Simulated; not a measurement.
MgS (rock salt, space group No. 225), PBE (plane waves, PAW), all energies at zero smearing, with the estimated change up to a 700 eV cutoff added, with one set of potentials and settings (totals compare only within such a set). Cell of 2 atoms (1 Mg, 1 S): -2828.748 eV.

```json
[
 {"element": "Mg", "reference phase": "P6_3/mmc, 2 atoms in the cell", "E (eV/atom)": "-1923.8027"},
 {"element": "S", "reference phase": "Fddd, 32 atoms in the cell", "E (eV/atom)": "-902.0602"}
]
```

Formation energy per atom, worked out: (-2828.748 − 1×(-1923.8027) − 1×(-902.0602))/2 = -1.443 eV/atom (-139 kJ per mol of atoms), at 0 K, without zero-point energy or fitted corrections.

Measured, for comparison: ΔH_f (eV/atom) -1.79 [room temperature; 298 K; as given in Yubo Zhang, Daniil A. Kitchaev, Julia Yang et al., npj Computational Materials (2018), doi:10.1038/s41524-018-0065-z] against -1.44. The calculation is for a static lattice.

Space group Fm-3m (rock salt). Symmetry was held in the PBE relaxation. The references are the lowest solids computed at this level, not always the standard phases.

Potentials: the earlier of the program's two PAW sets.
